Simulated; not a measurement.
## Computed properties of YSi2

YSi2:
```cif
data_Si2Y
_chemical_formula_sum 'Y1 Si2'
_space_group_name_H-M_alt 'P6/mmm'
_space_group_IT_number 191
_space_group_name_Hall '-P 6 2'
_cell_length_a 4.10158
_cell_length_b 4.10158
_cell_length_c 3.95904
_cell_angle_alpha 90.000
_cell_angle_beta 90.000
_cell_angle_gamma 120.000
loop_
_atom_site_label
_atom_site_type_symbol
_atom_site_symmetry_multiplicity
_atom_site_Wyckoff_symbol
_atom_site_fract_x
_atom_site_fract_y
_atom_site_fract_z
_atom_site_occupancy
Y1 Y 1 a 0.00000 0.00000 0.00000 1
Si1 Si 2 d 0.33333 0.66667 0.50000 1
```

Space group P6/mmm (No. 191); conventional cell a = b = 4.102 Å, c = 3.959 Å, α = β = 90.00°, γ = 120.00°.

Method: the unnamed program at the PBE level (PAW). Structure relaxed to zero pressure with the same functional. Other levels are named where they apply.

Cell and energy:

| Property | Value |
|---|---|
| Volume per atom | 19.23 Å³ |
| Density | 4.18 g/cm³ |
| Formation energy from the elements (no fitted shifts) | -0.54 eV/atom |

Electronic structure:

| Quantity | Value |
|---|---|
| Electronic character | metallic (no gap) |
| Density of states at the Fermi level | 0.74 states/eV per atom (mean over ±0.08 eV) |

Mechanics:

| Item | Value |
|---|---|
| Bulk modulus (Birch–Murnaghan fit) | 83.0 GPa |
| Pressure derivative B′ | 4.1 |

Measured values beside these (the calculation is for a static lattice, so differences also hold thermal and zero-point effects unless the basis says static lattice):

| quantity | measured | PBE | basis and source |
|---|---|---|---|
| ΔH_f (eV/atom) | -0.64 | -0.54 | room temperature; 298 K; as given in Amanda Wang, Ryan Kingsbury, Matthew McDermott et al., Scientific Reports (2021), doi:10.1038/s41598-021-94550-5 |

Its axis ratio c/a = 0.97 departs by over 6 % from that of the usual cell of this phase: another minimum, or an error of the functional. Symmetry was held in the PBE relaxation; whether a distortion lowers the energy is not shown. The run is not spin-polarised. The references are the lowest solids computed at this level, not always the standard phases. Scalar-relativistic: spin–orbit coupling is off unless named, which matters more the heavier the elements.

Potentials: the later of the program's two PAW sets.
